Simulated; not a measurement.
In PBE+D3(BJ) (plane waves, PAW), Os in the hcp (Mg type) structure (P6_3/mmc) relaxes to a = 2.736 Å, c = 4.323 Å. Os has 12 nearest neighbours from 2.68 Å (anticuboctahedral).

Electronic character: metallic (no gap).

An equation-of-state fit gives a bulk modulus of 418 GPa. The relaxed-ion elastic constants in GPa are C11 = 775, C12 = 231, C13 = 224, C33 = 868, C44 = 271. The elastic constants imply a Debye temperature near 481 K.

Measured, for comparison: V (Å³/atom) 13.85 [static lattice; 0 K; as given in K. Lejaeghere, V. Van Speybroeck, G. Van Oost et al., Critical reviews in solid state and materials sciences (2013), arXiv:1204.2733] against 14.01; B₀ (GPa) 425 [static lattice; 0 K; as given in Vázquez-Parga, Fernández-Martínez, Viñes, J. Chem. Theory Comput. (2023), doi:10.1021/acs.jctc.3c00612] against 418; C11 (GPa) 763 [0 K or low temperature; 0 K; as given in Zhong-Li Liu, Ya-Dong Wei, Xiao-Dong Xu et al., Computational Materials Science (2023), arXiv:2002.00005] against 775. The calculation is for a static lattice.

Symmetry was held in the PBE+D3(BJ) relaxation. The run is not spin-polarised. The pairwise dispersion correction was not fitted to metals. As this level gives no gap, shear constants depend on the k-mesh and smearing (Fermi–Dirac, 0.1 eV here). Axis ratios of metals converge slowly with the k-mesh, so a and c are less sure than the volume. Scalar-relativistic: spin–orbit coupling is off unless named, which matters more the heavier the elements.

Potentials: the later of the program's two PAW sets.
